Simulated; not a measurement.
Problem. KF (rock salt, space group No. 225) is relaxed with the unnamed program at the PBEsol level (PAW). What lattice parameters of the conventional cell result?

Solution. a = 5.307 Å.

Problem. Is it a metal or does it have a gap at this level?

Solution. A gap of 6.15 eV, direct.

Measured, for comparison: gap (eV) 10.90 [temperature not stated; as given in David Koller, Peter Blaha, Fabien Tran, Journal of Physics Condensed Matter (2013), arXiv:1304.4470] against 6.15; a (Å) 5.311 [0 K or low temperature; as given in Klaus Doll, Hermann Stoll, Physical review. B, Condensed matter (1997), arXiv:cond-mat/9707218] against 5.307. The calculation is for a static lattice.

Space group Fm-3m (rock salt). The PBEsol relaxation kept the symmetry of its start.

Potentials: the later of the program's two PAW sets.
